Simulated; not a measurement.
**BH₃Cl (doublet): PBE0, B3LYP, BHLYP over a scan of the distance Cl1–H2 along a hydrogen transfer, cc-pVDZ**

Aim: run BH₃Cl (doublet) with these functionals over a scan of the distance Cl1–H2 along a hydrogen transfer, and hold them against the top wave-function level at the same points.

Computed with an electronic-structure code, Gaussian basis. Level: cc-pVDZ, all electrons in the functionals.

Plan: PBE0, B3LYP, BHLYP, at 1.189 Å; 1.279 Å; 1.372 Å; 1.465 Å; 1.559 Å; 1.652 Å; 1.745 Å; 1.839 Å; 1.932 Å.

12 further runs of the same task are left out: 5 for a known fault of the program, 1 for a mislabelled method, 6 that didn't finish.

## 1. The system

The geometry derives from fragments relaxed apart (PBE0/def2-TZVP) and kept rigid, so it is no stationary point. A hydrogen atom is moved between rigid fragments.

5 atoms, charge 0, spin multiplicity 2.

Atoms are counted from 1 here; the program's logs count them from 0.

Bond lengths: Cl1–H2 1.279 Å, B3–H4 1.191 Å, B3–H5 1.191 Å. Angles: H4–B3–H5 129.4°.

Geometry (Å):

```
Cl   -0.85425    0.00000    0.00000
H     0.42455    0.00000    0.00000
B     2.24775    0.00000    0.00000
H     2.75682    0.00000    1.07701
H     2.75682    0.00000   -1.07701
```

No dispersion term is added. B3LYP takes the VWN-RPA correlation.

The geometry shown and the zero of energy belong to the point 1.279 Å. The yardstick, UCCSDT(Q), and other wave-function levels (R restricted, U unrestricted, valence and pair active spaces) come from earlier runs.

## 2. PBE0, 1.189 Å

in.yaml

```yaml
crystal:
  periodic: [false, false, false]
  atoms:
    - {symbol: Cl, position_ang: [-0.852415, 0.000000, 0.000000]}
    - {symbol: H, position_ang: [0.336585, 0.000000, 0.000000]}
    - {symbol: B, position_ang: [2.249585, 0.000000, 0.000000]}
    - {symbol: H, position_ang: [2.758659, 0.000000, 1.077008]}
    - {symbol: H, position_ang: [2.758659, 0.000000, -1.077008]}
basis:
  gaussian: {orbitals: cc-pVDZ}
magnetization: {spin_polarized: true, initial_magnetization: 1}
hamiltonian: {xc: {name: PBE0}}
output: {forces: true, orbitals: {seedname: orbitals}}
```

Run with:

```console
$ dft run in.yaml --threads 1 --pin off --events-out ev --progress --plain --max-ram 2393MiB
```

The log of the run, shortened:

```text
Functional definition: PBE0
  name "PBE0"
  cite "Adamo & Barone, J. Chem. Phys. 110, 6158 (1999) doi:10.1063/1.478522"
  cite "Perdew, Burke & Ernzerhof, Phys. Rev. Lett. 77, 3865 (1996) doi:10.1103/PhysRevLett.77.3865"
  parent pbe
[...]
457 factors; integrals over basis functions are off by at most 1.5e-3 eV
[...]
mean field -13239.25362834 eV, -486.5335969530 hartree, gradient 6.1e-5 eV, S^2 0.752184; 1 other end points of the search recorded, 0 dependent functions left out
[...]
reference -13239.25364982 eV, -486.5335977426 hartree; 13, 12 occupied and 34, 35 virtual orbitals, 457 factors
Total energy: -13239.25364982 eV, -486.5335977426 hartree
Atom 0 at    -0.852415     0.000000     0.000000 Å, force    -5.847115     0.000000    -0.000000 eV/Å
Atom 1 at     0.336585     0.000000     0.000000 Å, force     5.418345    -0.000000    -0.000000 eV/Å
Atom 2 at     2.249585     0.000000     0.000000 Å, force     0.317755    -0.000000     0.000000 eV/Å
Atom 3 at     2.758659     0.000000     1.077008 Å, force     0.055507     0.000000     0.290676 eV/Å
Atom 4 at     2.758659     0.000000    -1.077008 Å, force     0.055507     0.000000    -0.290676 eV/Å
Dipole moment:     0.474741     0.000000     0.000000 e Å
```

Run time: 1.6 s. Hardware: 1 thread of Intel Xeon Platinum 8375C at 2.90GHz, shared host.

From the report: ⟨S²⟩ of the determinant 0.752 (pure doublet: 0.75).

## 3. PBE0, 1.279 Å

in.yaml

```yaml
crystal:
  periodic: [false, false, false]
  atoms:
    - {symbol: Cl, position_ang: [-0.854251, 0.000000, 0.000000]}
    - {symbol: H, position_ang: [0.424549, 0.000000, 0.000000]}
    - {symbol: B, position_ang: [2.247749, 0.000000, 0.000000]}
    - {symbol: H, position_ang: [2.756822, 0.000000, 1.077008]}
    - {symbol: H, position_ang: [2.756822, 0.000000, -1.077008]}
basis:
  gaussian: {orbitals: cc-pVDZ}
magnetization: {spin_polarized: true, initial_magnetization: 1}
hamiltonian: {xc: {name: PBE0}}
output: {orbitals: {seedname: orbitals}}
```

Launched as before.

The log of the run, shortened:

```text
Functional definition: PBE0
  name "PBE0"
  cite "Adamo & Barone, J. Chem. Phys. 110, 6158 (1999) doi:10.1063/1.478522"
  cite "Perdew, Burke & Ernzerhof, Phys. Rev. Lett. 77, 3865 (1996) doi:10.1103/PhysRevLett.77.3865"
  parent pbe
[...]
459 factors; integrals over basis functions are off by at most 1.6e-3 eV
[...]
mean field -13239.57509468 eV, -486.5454106233 hartree, gradient 6.3e-5 eV, S^2 0.752745; 1 other end points of the search recorded, 0 dependent functions left out
reference -13239.57511610 eV, -486.5454114103 hartree; 13, 12 occupied and 34, 35 virtual orbitals, 459 factors
Total energy: -13239.57511610 eV, -486.5454114103 hartree
```

Run time: 1.2 s. Hardware: 1 thread of Intel Xeon Platinum 8375C at 2.90GHz, shared host.

From the report: ⟨S²⟩ of the determinant 0.753 (pure doublet: 0.75).

## 4. PBE0, 1.372 Å

in.yaml

```yaml
crystal:
  periodic: [false, false, false]
  atoms:
    - {symbol: Cl, position_ang: [-0.856157, 0.000000, 0.000000]}
    - {symbol: H, position_ang: [0.515843, 0.000000, 0.000000]}
    - {symbol: B, position_ang: [2.245843, 0.000000, 0.000000]}
    - {symbol: H, position_ang: [2.754916, 0.000000, 1.077008]}
    - {symbol: H, position_ang: [2.754916, 0.000000, -1.077008]}
basis:
  gaussian: {orbitals: cc-pVDZ}
magnetization: {spin_polarized: true, initial_magnetization: 1}
hamiltonian: {xc: {name: PBE0}}
output: {forces: true, orbitals: {seedname: orbitals}}
```

Launched as before.

The log of the run:

```text
Functional definition: PBE0
  name "PBE0"
  cite "Adamo & Barone, J. Chem. Phys. 110, 6158 (1999) doi:10.1063/1.478522"
  cite "Perdew, Burke & Ernzerhof, Phys. Rev. Lett. 77, 3865 (1996) doi:10.1103/PhysRevLett.77.3865"
  parent pbe
  parameter a = 0.25
  parameter kappa = 0.804
  parameter beta = 0.06672455060314922
  exchange = (1 - a)*pbe_x(kappa = kappa, mu = beta*pi^2/3) + a*exact_x
  correlation = pbe_c(beta = beta)
456 factors; integrals over basis functions are off by at most 1.6e-3 eV
mean field evaluation 1: about -13239.2323 eV, gradient 7.4e0 eV
mean field evaluation 2: about -13239.4602 eV, gradient 5.2e0 eV
mean field evaluation 4: about -13239.6037 eV, gradient 3.4e-1 eV
mean field evaluation 8: about -13239.6822 eV, gradient 1.9e-2 eV
mean field evaluation 16: about -13238.7326 eV, gradient 4.5e0 eV
mean field -13239.68222437 eV, -486.5493475666 hartree, gradient 7.7e-5 eV, S^2 0.753854; 1 other end points of the search recorded, 0 dependent functions left out
the calculation of the forces begins
reference -13239.68224569 eV, -486.5493483500 hartree; 13, 12 occupied and 34, 35 virtual orbitals, 456 factors
Total energy: -13239.68224569 eV, -486.5493483500 hartree
Atom 0 at    -0.856157     0.000000     0.000000 Å, force    -0.344200    -0.000000    -0.000000 eV/Å
Atom 1 at     0.515843     0.000000     0.000000 Å, force     0.457783     0.000000    -0.000000 eV/Å
Atom 2 at     2.245843     0.000000     0.000000 Å, force    -0.109693     0.000000     0.000000 eV/Å
Atom 3 at     2.754916     0.000000     1.077008 Å, force    -0.001945    -0.000000     0.276793 eV/Å
Atom 4 at     2.754916     0.000000    -1.077008 Å, force    -0.001945     0.000000    -0.276793 eV/Å
Dipole moment:     0.622187    -0.000000     0.000000 e Å
```

It took 1.5 s on 1 thread of Intel Xeon Platinum 8375C at 2.90GHz, shared host.

From the report: ⟨S²⟩ of the determinant 0.754 (pure doublet: 0.75).

From 1.279 Å: -0.107 eV.

Orbitals, density, ELF and potential are computed afterwards from the orbital file.

Frontier orbitals at PBE0/cc-pVDZ (alpha spin), with the share of their density that lies nearest to each atom:

```tsv
orbital	energy (eV)	lies on
HOMO-1	-8.65	Cl1 94 %
HOMO	-7.09	B3 38 %; Cl1 25 %; H2 20 %
LUMO	-3.07	B3 62 %; H4, H5 about 15 % each; H2 8 %
```

ELF in a plane through or near 5 of the atoms.

Values, 10 rows by 14 columns:
```
0.00 0.00 0.00 0.00 0.00 0.00 0.00 0.00 0.00 0.00 0.00 0.00 0.00 0.00
0.00 0.00 0.00 0.00 0.00 0.00 0.00 0.00 0.01 0.01 0.00 0.00 0.00 0.00
0.00 0.00 0.04 0.20 0.19 0.02 0.01 0.14 0.93 0.97 0.47 0.00 0.00 0.00
0.00 0.02 0.36 0.76 0.72 0.17 0.05 0.50 1.00 1.00 0.94 0.05 0.00 0.00
0.00 0.07 0.61 0.78 0.67 0.69 0.51 0.75 0.74 0.97 0.63 0.05 0.00 0.00
0.00 0.08 0.64 0.31 0.34 0.90 0.79 0.67 0.61 0.68 0.24 0.03 0.00 0.00
0.00 0.04 0.49 0.87 0.82 0.31 0.14 0.61 0.99 1.00 0.92 0.06 0.00 0.00
0.00 0.00 0.14 0.44 0.42 0.06 0.01 0.29 0.99 1.00 0.81 0.02 0.00 0.00
0.00 0.00 0.00 0.01 0.01 0.00 0.00 0.02 0.34 0.42 0.04 0.00 0.00 0.00
0.00 0.00 0.00 0.00 0.00 0.00 0.00 0.00 0.00 0.00 0.00 0.00 0.00 0.00
```
The map spans 9.9 Å across and 7.4 Å up, centred on the molecule. Atoms in the plane (x, y in Å): Cl1 (-2.3, 0.0), H2 (-1.0, 0.0), B3 (0.8, 0.0), H4 (1.3, -1.1), H5 (1.3, 1.1).

log10 of the density (e/Å³) in the same plane.

Ten even steps from ' ' (-4.0) to '@' (1.8):
```
                                                        
                                                        
                            ............                
          ..................::::::--::::::..            
      ..::----------::::::::--========----::..          
    ..::----======----------====++++++==--::..          
  ..::--====++++++==========++++******++==--::..        
  ..::====++******++++====++++****##**++==--::..        
  ::--==++**######****++++++**********++==--::..        
  ::--==++####@@%%####********##%%****++==--::..        
  ::--==++####@@@@####********%%@@****++==--::..        
  ::--==++**######****++++++**********++==--::..        
  ..::====++******++++====++++****##**++==--::..        
  ..::--====++++++======--====++******++==--::..        
    ..::----======----------====++++++==--::..          
      ..::::------::::::::::----======--::::..          
          ..................::::::--::::::..            
                            ............                
                                                        
                                                        
```
The map spans 9.9 Å across and 7.4 Å up, centred on the molecule. Atoms in the plane (x, y in Å): Cl1 (-2.3, 0.0), H2 (-1.0, 0.0), B3 (0.8, 0.0), H4 (1.3, -1.1), H5 (1.3, 1.1).

On the surface of density 0.002 e/bohr³ the electrostatic potential runs from -0.91 V near Cl1 to 2.46 V near B3.

The spin density lies nearest to B3 41 %; Cl1 22 %; H2 21 %; H4, H5 about 8 % each.

## 5. PBE0, 1.465 Å

in.yaml

```yaml
crystal:
  periodic: [false, false, false]
  atoms:
    - {symbol: Cl, position_ang: [-0.858059, 0.000000, 0.000000]}
    - {symbol: H, position_ang: [0.606941, 0.000000, 0.000000]}
    - {symbol: B, position_ang: [2.243941, 0.000000, 0.000000]}
    - {symbol: H, position_ang: [2.753014, 0.000000, 1.077008]}
    - {symbol: H, position_ang: [2.753014, 0.000000, -1.077008]}
basis:
  gaussian: {orbitals: cc-pVDZ}
magnetization: {spin_polarized: true, initial_magnetization: 1}
hamiltonian: {xc: {name: PBE0}}
output: {forces: true, orbitals: {seedname: orbitals}}
```

The command is unchanged.

The log of the run:

```text
Functional definition: PBE0
  name "PBE0"
  cite "Adamo & Barone, J. Chem. Phys. 110, 6158 (1999) doi:10.1063/1.478522"
  cite "Perdew, Burke & Ernzerhof, Phys. Rev. Lett. 77, 3865 (1996) doi:10.1103/PhysRevLett.77.3865"
  parent pbe
  parameter a = 0.25
  parameter kappa = 0.804
  parameter beta = 0.06672455060314922
  exchange = (1 - a)*pbe_x(kappa = kappa, mu = beta*pi^2/3) + a*exact_x
  correlation = pbe_c(beta = beta)
456 factors; integrals over basis functions are off by at most 1.5e-3 eV
mean field evaluation 1: about -13239.2608 eV, gradient 7.3e0 eV
mean field evaluation 2: about -13239.4544 eV, gradient 5.5e0 eV
mean field evaluation 4: about -13239.6223 eV, gradient 3.7e-1 eV
mean field evaluation 8: about -13239.6974 eV, gradient 2.1e-2 eV
mean field evaluation 16: about -13239.6974 eV, gradient 1.5e-5 eV
mean field -13239.69742136 eV, -486.5499060458 hartree, gradient 1.5e-5 eV, S^2 0.755393; 0 other end points of the search recorded, 0 dependent functions left out
the calculation of the forces begins
reference -13239.69744255 eV, -486.5499068246 hartree; 13, 12 occupied and 34, 35 virtual orbitals, 456 factors
Total energy: -13239.69744255 eV, -486.5499068246 hartree
Atom 0 at    -0.858059     0.000000     0.000000 Å, force     0.507944     0.000000    -0.000000 eV/Å
Atom 1 at     0.606941     0.000000     0.000000 Å, force     0.019628    -0.000000     0.000000 eV/Å
Atom 2 at     2.243941     0.000000     0.000000 Å, force    -0.493367    -0.000000    -0.000000 eV/Å
Atom 3 at     2.753014     0.000000     1.077008 Å, force    -0.017103     0.000000     0.264031 eV/Å
Atom 4 at     2.753014     0.000000    -1.077008 Å, force    -0.017103     0.000000    -0.264031 eV/Å
Dipole moment:     0.678088    -0.000000    -0.000000 e Å
```

Wall time 1.7 s (1 thread of Intel Xeon Platinum 8375C at 2.90GHz, shared host).

From the report: ⟨S²⟩ of the determinant 0.755 (pure doublet: 0.75).

From 1.279 Å: -0.122 eV.

## 6. PBE0, 1.559 Å

in.yaml

```yaml
crystal:
  periodic: [false, false, false]
  atoms:
    - {symbol: Cl, position_ang: [-0.859981, 0.000000, 0.000000]}
    - {symbol: H, position_ang: [0.699019, 0.000000, 0.000000]}
    - {symbol: B, position_ang: [2.242019, 0.000000, 0.000000]}
    - {symbol: H, position_ang: [2.751092, 0.000000, 1.077008]}
    - {symbol: H, position_ang: [2.751092, 0.000000, -1.077008]}
basis:
  gaussian: {orbitals: cc-pVDZ}
magnetization: {spin_polarized: true, initial_magnetization: 1}
hamiltonian: {xc: {name: PBE0}}
output: {forces: true, orbitals: {seedname: orbitals}}
```

Launched as before.

The log of the run:

```text
Functional definition: PBE0
  name "PBE0"
  cite "Adamo & Barone, J. Chem. Phys. 110, 6158 (1999) doi:10.1063/1.478522"
  cite "Perdew, Burke & Ernzerhof, Phys. Rev. Lett. 77, 3865 (1996) doi:10.1103/PhysRevLett.77.3865"
  parent pbe
  parameter a = 0.25
  parameter kappa = 0.804
  parameter beta = 0.06672455060314922
  exchange = (1 - a)*pbe_x(kappa = kappa, mu = beta*pi^2/3) + a*exact_x
  correlation = pbe_c(beta = beta)
456 factors; integrals over basis functions are off by at most 1.7e-3 eV
mean field evaluation 1: about -13239.2878 eV, gradient 7.1e0 eV
mean field evaluation 2: about -13239.4662 eV, gradient 5.5e0 eV
mean field evaluation 4: about -13239.6320 eV, gradient 4.1e-1 eV
mean field evaluation 8: about -13239.7057 eV, gradient 2.4e-2 eV
mean field evaluation 16: about -13239.7057 eV, gradient 1.7e-5 eV
mean field -13239.70565821 eV, -486.5502087446 hartree, gradient 1.7e-5 eV, S^2 0.756608; 0 other end points of the search recorded, 0 dependent functions left out
the calculation of the forces begins
reference -13239.70567925 eV, -486.5502095176 hartree; 13, 12 occupied and 34, 35 virtual orbitals, 456 factors
Total energy: -13239.70567925 eV, -486.5502095176 hartree
Atom 0 at    -0.859981     0.000000     0.000000 Å, force     0.704114    -0.000000    -0.000000 eV/Å
Atom 1 at     0.699019     0.000000     0.000000 Å, force     0.216310     0.000000     0.000000 eV/Å
Atom 2 at     2.242019     0.000000     0.000000 Å, force    -0.907985    -0.000000     0.000000 eV/Å
Atom 3 at     2.751092     0.000000     1.077008 Å, force    -0.006220     0.000000     0.245360 eV/Å
Atom 4 at     2.751092     0.000000    -1.077008 Å, force    -0.006220     0.000000    -0.245360 eV/Å
Dipole moment:     0.696712     0.000000    -0.000000 e Å
```

Wall time 1.5 s (1 thread of Intel Xeon Platinum 8375C at 2.90GHz, shared host).

From the report: ⟨S²⟩ of the determinant 0.757 (pure doublet: 0.75).

From 1.279 Å: -0.131 eV.

## 7. PBE0, 1.652 Å

in.yaml

```yaml
crystal:
  periodic: [false, false, false]
  atoms:
    - {symbol: Cl, position_ang: [-0.861883, 0.000000, 0.000000]}
    - {symbol: H, position_ang: [0.790117, 0.000000, 0.000000]}
    - {symbol: B, position_ang: [2.240117, 0.000000, 0.000000]}
    - {symbol: H, position_ang: [2.749190, 0.000000, 1.077008]}
    - {symbol: H, position_ang: [2.749190, 0.000000, -1.077008]}
basis:
  gaussian: {orbitals: cc-pVDZ}
magnetization: {spin_polarized: true, initial_magnetization: 1}
hamiltonian: {xc: {name: PBE0}}
output: {forces: true, orbitals: {seedname: orbitals}}
```

Same command.

The log of the run:

```text
Functional definition: PBE0
  name "PBE0"
  cite "Adamo & Barone, J. Chem. Phys. 110, 6158 (1999) doi:10.1063/1.478522"
  cite "Perdew, Burke & Ernzerhof, Phys. Rev. Lett. 77, 3865 (1996) doi:10.1103/PhysRevLett.77.3865"
  parent pbe
  parameter a = 0.25
  parameter kappa = 0.804
  parameter beta = 0.06672455060314922
  exchange = (1 - a)*pbe_x(kappa = kappa, mu = beta*pi^2/3) + a*exact_x
  correlation = pbe_c(beta = beta)
457 factors; integrals over basis functions are off by at most 1.1e-3 eV
mean field evaluation 1: about -13239.3464 eV, gradient 6.7e0 eV
mean field evaluation 2: about -13239.5397 eV, gradient 4.8e0 eV
mean field evaluation 4: about -13239.6669 eV, gradient 4.6e-1 eV
mean field evaluation 8: about -13239.7405 eV, gradient 2.5e-2 eV
mean field evaluation 16: about -13239.7405 eV, gradient 2.2e-5 eV
mean field -13239.74049125 eV, -486.5514888352 hartree, gradient 2.2e-5 eV, S^2 0.756634; 0 other end points of the search recorded, 0 dependent functions left out
the calculation of the forces begins
reference -13239.74051214 eV, -486.5514896027 hartree; 13, 12 occupied and 34, 35 virtual orbitals, 457 factors
Total energy: -13239.74051214 eV, -486.5514896027 hartree
Atom 0 at    -0.861883     0.000000     0.000000 Å, force     0.587280    -0.000000    -0.000000 eV/Å
Atom 1 at     0.790117     0.000000     0.000000 Å, force     0.506967     0.000000    -0.000000 eV/Å
Atom 2 at     2.240117     0.000000     0.000000 Å, force    -1.167217    -0.000000    -0.000000 eV/Å
Atom 3 at     2.749190     0.000000     1.077008 Å, force     0.036485     0.000000     0.221674 eV/Å
Atom 4 at     2.749190     0.000000    -1.077008 Å, force     0.036485     0.000000    -0.221674 eV/Å
Dipole moment:     0.669208    -0.000000     0.000000 e Å
```

Wall time 1.4 s (1 thread of Intel Xeon Platinum 8375C at 2.90GHz, shared host).

From the report: ⟨S²⟩ of the determinant 0.757 (pure doublet: 0.75).

From 1.279 Å: -0.165 eV.

## 8. PBE0, 1.745 Å

in.yaml

```yaml
crystal:
  periodic: [false, false, false]
  atoms:
    - {symbol: Cl, position_ang: [-0.863785, 0.000000, 0.000000]}
    - {symbol: H, position_ang: [0.881215, 0.000000, 0.000000]}
    - {symbol: B, position_ang: [2.238215, 0.000000, 0.000000]}
    - {symbol: H, position_ang: [2.747288, 0.000000, 1.077008]}
    - {symbol: H, position_ang: [2.747288, 0.000000, -1.077008]}
basis:
  gaussian: {orbitals: cc-pVDZ}
magnetization: {spin_polarized: true, initial_magnetization: 1}
hamiltonian: {xc: {name: PBE0}}
output: {orbitals: {seedname: orbitals}}
```

Launched as before.

The log of the run, shortened:

```text
Functional definition: PBE0
  name "PBE0"
  cite "Adamo & Barone, J. Chem. Phys. 110, 6158 (1999) doi:10.1063/1.478522"
  cite "Perdew, Burke & Ernzerhof, Phys. Rev. Lett. 77, 3865 (1996) doi:10.1103/PhysRevLett.77.3865"
  parent pbe
[...]
457 factors; integrals over basis functions are off by at most 1.3e-3 eV
[...]
mean field -13239.78880932 eV, -486.5532644912 hartree, gradient 2.0e-5 eV, S^2 0.755670; 1 other end points of the search recorded, 0 dependent functions left out
reference -13239.78883010 eV, -486.5532652552 hartree; 13, 12 occupied and 34, 35 virtual orbitals, 457 factors
Total energy: -13239.78883010 eV, -486.5532652552 hartree
```

It took 1.4 s on 1 thread of Intel Xeon Platinum 8375C at 2.90GHz, shared host.

From the report: ⟨S²⟩ of the determinant 0.756 (pure doublet: 0.75).

From 1.279 Å: -0.214 eV.

Orbitals, density, ELF and potential are computed afterwards from the orbital file.

Frontier orbitals at PBE0/cc-pVDZ (alpha spin), with the share of their density that lies nearest to each atom:

```tsv
orbital	energy (eV)	lies on
HOMO-1	-8.68	Cl1 94 %
HOMO	-8.19	Cl1 48 %; H2 26 %; B3 14 %
LUMO	-2.95	B3 56 %; H2, H4, H5 about 15 % each
```

ELF in a plane through or near 5 of the atoms.

Ten even steps from '0' (0.00) to '9' (1.00):
```
0000000000000000000000000000
0000000000000000000000000000
0000000000000000000000000000
0000000000000001453100000000
0000011210000028999730000000
0000134442000059999960000000
0001367774000169999981000000
0002478886113369999971000000
0003588677359867999840000000
0003562636589935256310000000
0003562836589924256310000000
0003587667359866899740000000
0002478886113369999971000000
0001367774000169999981000000
0000134442000059999960000000
0000011210000037999730000000
0000000000000001554100000000
0000000000000000000000000000
0000000000000000000000000000
0000000000000000000000000000
```
The map spans 10.0 Å across and 7.4 Å up, centred on the molecule. Atoms in the plane (x, y in Å): Cl1 (-2.4, 0.0), H2 (-0.7, 0.0), B3 (0.7, 0.0), H4 (1.2, 1.1), H5 (1.2, -1.1).

On the surface of density 0.002 e/bohr³ the electrostatic potential runs from -0.91 V near Cl1 to 2.59 V near B3.

The spin density lies nearest to Cl1 56 %; H2 23 %; B3 14 %.

## 9. PBE0, 1.839 Å

in.yaml

```yaml
crystal:
  periodic: [false, false, false]
  atoms:
    - {symbol: Cl, position_ang: [-0.865707, 0.000000, 0.000000]}
    - {symbol: H, position_ang: [0.973293, 0.000000, 0.000000]}
    - {symbol: B, position_ang: [2.236293, 0.000000, 0.000000]}
    - {symbol: H, position_ang: [2.745366, 0.000000, 1.077008]}
    - {symbol: H, position_ang: [2.745366, 0.000000, -1.077008]}
basis:
  gaussian: {orbitals: cc-pVDZ}
magnetization: {spin_polarized: true, initial_magnetization: 1}
hamiltonian: {xc: {name: PBE0}}
output: {orbitals: {seedname: orbitals}}
```

Launched as before.

The log of the run, shortened:

```text
Functional definition: PBE0
  name "PBE0"
  cite "Adamo & Barone, J. Chem. Phys. 110, 6158 (1999) doi:10.1063/1.478522"
  cite "Perdew, Burke & Ernzerhof, Phys. Rev. Lett. 77, 3865 (1996) doi:10.1103/PhysRevLett.77.3865"
  parent pbe
[...]
455 factors; integrals over basis functions are off by at most 1.5e-3 eV
[...]
mean field -13239.80177945 eV, -486.5537411346 hartree, gradient 1.8e-5 eV, S^2 0.754486; 1 other end points of the search recorded, 0 dependent functions left out
reference -13239.80180021 eV, -486.5537418976 hartree; 13, 12 occupied and 34, 35 virtual orbitals, 455 factors
Total energy: -13239.80180021 eV, -486.5537418976 hartree
```

It took 1.4 s on 1 thread of Intel Xeon Platinum 8375C at 2.90GHz, shared host.

From the report: ⟨S²⟩ of the determinant 0.754 (pure doublet: 0.75).

From 1.279 Å: -0.227 eV.

(Continued in part 2 of 3.)
